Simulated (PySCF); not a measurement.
**HBS (hydrogen boron sulfide) at B3LYP/def2-TZVPPD**

Aim: the energy change on altering one bond length of HBS (hydrogen boron sulfide) at B3LYP/def2-TZVPPD, from 2 runs. The job is set up through a Python script.

Program for the calculation: PySCF 2.14.0.

1 further run of the same task is left out (set aside as unsound or not needed). Runs told in other sessions of the task aren't counted.

## Step 1: Starting point

HBS: 3 atoms, total charge 0, spin state singlet. SMILES: `B=S`. Geometry: relaxed at GFN2-xTB.

Bond lengths: B1–S2 1.592 Å, B1–H3 1.144 Å. Angles: S2–B1–H3 179.9°.

## Step 2: A single-point energy at B3LYP/def2-TZVPPD

File input.py:

```python
from pyscf import gto, dft

system = gto.M(
    atom=[
    ('B', (-0.041030, -0.016100, 0.142540)),
    ('S', (0.395320, 0.146510, -1.379660)),
    ('H', (-0.354300, -0.130410, 1.237110)),
],
    basis='def2-tzvppd',
    max_memory=1860,
    spin=0,
    charge=0,
    verbose=4,
)

mf = dft.RKS(system)
mf.xc = 'b3lyp'
mf.conv_tol = 1e-10
mf.grids.level = 5
mf.kernel()
if not mf.converged:
    mf = mf.newton().run(mf.mo_coeff, mf.mo_occ)

etot = mf.e_tot
print('E = %.10f Eh' % etot)
```

On the command line:

```sh
OMP_NUM_THREADS=1 python input.py
```

The log of the run:

```text
PySCF version 2.14.0

[INPUT] num. atoms = 3
[INPUT] num. electrons = 22
[INPUT] charge = 0
[INPUT] spin (= nelec alpha-beta = 2S) = 0
[INPUT] symmetry False subgroup None
[INPUT] Mole.unit = angstrom
[INPUT] Symbol           X                Y                Z      unit          X                Y                Z       unit  Magmom
[INPUT]  1 B     -0.041030000000  -0.016100000000   0.142540000000 AA   -0.077535462891  -0.030424590605   0.269361561796 Bohr   0.0
[INPUT]  2 S      0.395320000000   0.146510000000  -1.379660000000 AA    0.747046531563   0.276863774510  -2.607179545017 Bohr   0.0
[INPUT]  3 H     -0.354300000000  -0.130410000000   1.237110000000 AA   -0.669529965933  -0.246439183905   2.337799085961 Bohr   0.0

nuclear repulsion = 32.0014586742696
number of shells = 37
number of NR pGTOs = 143
number of NR cGTOs = 105
basis = def2-tzvppd
ecp = {}

******** <class 'pyscf.dft.rks.RKS'> ********
method = RKS
initial guess = minao
damping factor = 0
level_shift factor = 0
DIIS = <class 'pyscf.scf.diis.CDIIS'>
diis_start_cycle = 1
diis_space = 8
diis_damp = 0
SCF conv_tol = 1e-10
SCF conv_tol_grad = None
SCF max_cycles = 50
direct_scf = True
direct_scf_tol = 1e-13
XC library pyscf.dft.libxc version 7.0.0
    S. Lehtola, C. Steigemann, M. J.T. Oliveira, and M. A.L. Marques.,  SoftwareX 7, 1–5 (2018)
XC functionals = b3lyp
    P. J. Stephens, F. J. Devlin, C. F. Chabalowski, and M. J. Frisch.,  J. Phys. Chem. 98, 11623 (1994)
radial grids:
    Treutler-Ahlrichs [JCP 102, 346 (1995); DOI:10.1063/1.469408] (M4) radial grids

becke partition: Becke, JCP 88, 2547 (1988); DOI:10.1063/1.454033
pruning grids: <function nwchem_prune>
grids dens level: 5
symmetrized grids: False
atomic radii adjust function: <function treutler_atomic_radii_adjust>
small_rho_cutoff = 0
Set gradient conv threshold to 1e-05
Initial guess from minao.
tot grids = 109752
init E= -423.779168234027
  HOMO = -0.339089266648597  LUMO = -0.0897937537572322  gap/eV = 6.78368
cycle= 1 E= -423.676778197979  delta_E= 0.102  |g|= 0.234  |ddm|= 1.45
  HOMO = -0.262168513398165  LUMO = -0.0405843736976143  gap/eV = 6.02961
cycle= 2 E= -423.653683100235  delta_E= 0.0231  |g|= 0.362  |ddm|= 0.51
  HOMO = -0.297220717559075  LUMO = -0.0449736469379916  gap/eV = 6.86399
cycle= 3 E= -423.690977793219  delta_E= -0.0373  |g|= 0.105  |ddm|= 0.317
  HOMO = -0.305100289703826  LUMO = -0.0543132835901386  gap/eV = 6.82426
cycle= 4 E= -423.694016474998  delta_E= -0.00304  |g|= 0.0252  |ddm|= 0.0832
  HOMO = -0.304663057626248  LUMO = -0.0528806528521865  gap/eV = 6.85135
cycle= 5 E= -423.694214544591  delta_E= -0.000198  |g|= 0.00126  |ddm|= 0.0183
  HOMO = -0.304626080038251  LUMO = -0.0528365746098085  gap/eV = 6.85154
cycle= 6 E= -423.694214978214  delta_E= -4.34e-07  |g|= 5.64e-05  |ddm|= 0.00123
  HOMO = -0.304622717634706  LUMO = -0.0528311660600138  gap/eV = 6.85160
cycle= 7 E= -423.694214979113  delta_E= -8.99e-10  |g|= 1.55e-05  |ddm|= 7.87e-05
  HOMO = -0.304625475029158  LUMO = -0.0528348815571547  gap/eV = 6.85157
cycle= 8 E= -423.694214979174  delta_E= -6.05e-11  |g|= 3.2e-06  |ddm|= 1.91e-05
  HOMO = -0.304624708909497  LUMO = -0.0528339769771097  gap/eV = 6.85157
Extra cycle  E= -423.694214979163  delta_E= 1.08e-11  |g|= 5.81e-06  |ddm|= 6.64e-06
converged SCF energy = -423.694214979163
E = -423.6942149792 Eh
```

Wall time 7.8 s (1 thread of Arm Neoverse V1, shared host); peak memory 0.51 GiB.

## Step 3: The distorted shape, same level

File calc.py:

```python
from pyscf import gto, dft

molecule = gto.M(
    atom=[
    ('B', (0.005967, 0.001049, -0.021667)),
    ('S', (0.442317, 0.163659, -1.543867)),
    ('H', (-0.354300, -0.130410, 1.237110)),
],
    basis='def2-tzvppd',
    spin=0,
    max_memory=1860,
    verbose=4,
)

ks = dft.RKS(molecule)
ks.xc = 'b3lyp'
ks.grids.level = 5
ks.conv_tol = 1e-10
ks.kernel()
if not ks.converged:
    ks = ks.newton().run(ks.mo_coeff, ks.mo_occ)

e_tot = ks.e_tot
print('Final energy', e_tot)
```

On the command line:

```sh
OMP_NUM_THREADS=1 python calc.py
```

The log of the run:

```text
PySCF version 2.14.0

[INPUT] num. atoms = 3
[INPUT] num. electrons = 22
[INPUT] charge = 0
[INPUT] spin (= nelec alpha-beta = 2S) = 0
[INPUT] symmetry False subgroup None
[INPUT] Mole.unit = angstrom
[INPUT] Symbol           X                Y                Z      unit          X                Y                Z       unit  Magmom
[INPUT]  1 B      0.005967000000   0.001049000000  -0.021667000000 AA    0.011275995785   0.001982322705  -0.040944695941 Bohr   0.0
[INPUT]  2 S      0.442317000000   0.163659000000  -1.543867000000 AA    0.835857990239   0.309270687820  -2.917485802754 Bohr   0.0
[INPUT]  3 H     -0.354300000000  -0.130410000000   1.237110000000 AA   -0.669529965933  -0.246439183905   2.337799085961 Bohr   0.0

nuclear repulsion = 31.5171276302639
number of shells = 37
number of NR pGTOs = 143
number of NR cGTOs = 105
basis = def2-tzvppd
ecp = {}

******** <class 'pyscf.dft.rks.RKS'> ********
method = RKS
initial guess = minao
damping factor = 0
level_shift factor = 0
DIIS = <class 'pyscf.scf.diis.CDIIS'>
diis_start_cycle = 1
diis_space = 8
diis_damp = 0
SCF conv_tol = 1e-10
SCF conv_tol_grad = None
SCF max_cycles = 50
direct_scf = True
direct_scf_tol = 1e-13
XC library pyscf.dft.libxc version 7.0.0
    S. Lehtola, C. Steigemann, M. J.T. Oliveira, and M. A.L. Marques.,  SoftwareX 7, 1–5 (2018)
XC functionals = b3lyp
    P. J. Stephens, F. J. Devlin, C. F. Chabalowski, and M. J. Frisch.,  J. Phys. Chem. 98, 11623 (1994)
radial grids:
    Treutler-Ahlrichs [JCP 102, 346 (1995); DOI:10.1063/1.469408] (M4) radial grids

becke partition: Becke, JCP 88, 2547 (1988); DOI:10.1063/1.454033
pruning grids: <function nwchem_prune>
grids dens level: 5
symmetrized grids: False
atomic radii adjust function: <function treutler_atomic_radii_adjust>
small_rho_cutoff = 0
Set gradient conv threshold to 1e-05
[... 1 set-up line as earlier in the session ...]
tot grids = 109752
init E= -423.735784403709
  HOMO = -0.338126431231597  LUMO = -0.084396679034822  gap/eV = 6.90434
cycle= 1 E= -423.665345217039  delta_E= 0.0704  |g|= 0.25  |ddm|= 1.41
  HOMO = -0.262436799938572  LUMO = -0.0432987567050166  gap/eV = 5.96305
cycle= 2 E= -423.626674877127  delta_E= 0.0387  |g|= 0.433  |ddm|= 0.569
  HOMO = -0.296932023386701  LUMO = -0.0453320929547068  gap/eV = 6.84638
cycle= 3 E= -423.682888274887  delta_E= -0.0562  |g|= 0.105  |ddm|= 0.359
  HOMO = -0.307021028184451  LUMO = -0.0551240517909894  gap/eV = 6.85447
cycle= 4 E= -423.685872427482  delta_E= -0.00298  |g|= 0.0246  |ddm|= 0.0825
  HOMO = -0.306115405388818  LUMO = -0.0532580957583424  gap/eV = 6.88060
cycle= 5 E= -423.686059591165  delta_E= -0.000187  |g|= 0.00157  |ddm|= 0.0182
  HOMO = -0.306134167358576  LUMO = -0.0532826664493095  gap/eV = 6.88044
cycle= 6 E= -423.686060282025  delta_E= -6.91e-07  |g|= 8.59e-05  |ddm|= 0.00144
  HOMO = -0.30611591293514  LUMO = -0.0532638237209554  gap/eV = 6.88046
cycle= 7 E= -423.686060283809  delta_E= -1.78e-09  |g|= 2.93e-05  |ddm|= 0.000136
  HOMO = -0.306122334837572  LUMO = -0.0532705631928729  gap/eV = 6.88045
cycle= 8 E= -423.686060284073  delta_E= -2.64e-10  |g|= 2.05e-06  |ddm|= 3.3e-05
  HOMO = -0.306121756325768  LUMO = -0.0532703177699123  gap/eV = 6.88044
cycle= 9 E= -423.686060284076  delta_E= -3.13e-12  |g|= 5.88e-07  |ddm|= 2.39e-06
  HOMO = -0.306121837462934  LUMO = -0.0532702601406599  gap/eV = 6.88044
Extra cycle  E= -423.686060284075  delta_E= 1.08e-12  |g|= 1.21e-06  |ddm|= 1.3e-06
converged SCF energy = -423.686060284075
Final energy -423.6860602840748
```

Wall time 8.7 s (1 thread of Arm Neoverse V1, shared host); peak memory 0.51 GiB.

## Step 4: What came out

Level: B3LYP/def2-TZVPPD.

| quantity | value |
| --- | --- |
| first shape: total energy | -423.69421 Eh |
| first shape: dipole moment | 1.38 D |
| first shape: HOMO energy | -8.29 eV |
| first shape: LUMO energy | -1.44 eV |
| first shape: HOMO–LUMO gap | 6.85 eV |
| distorted shape: total energy | -423.68606 Eh |
| distorted shape: dipole moment | 1.31 D |
| distorted shape: HOMO energy | -8.33 eV |
| distorted shape: LUMO energy | -1.45 eV |
| distorted shape: HOMO–LUMO gap | 6.88 eV |
| energy change with the B1–H3 bond stretched from 1.144 to 1.316 Å | 0.222 eV |

With the B1–H3 bond stretched from 1.144 to 1.316 Å the energy rises by 0.22 eV (21.4 kJ/mol). The first shape isn't relaxed at this level, so the change isn't measured from a minimum. Mulliken charges (distorted shape) run from -0.26 on S2 to +0.24 on B1; in a basis this large or diffuse they mean little.
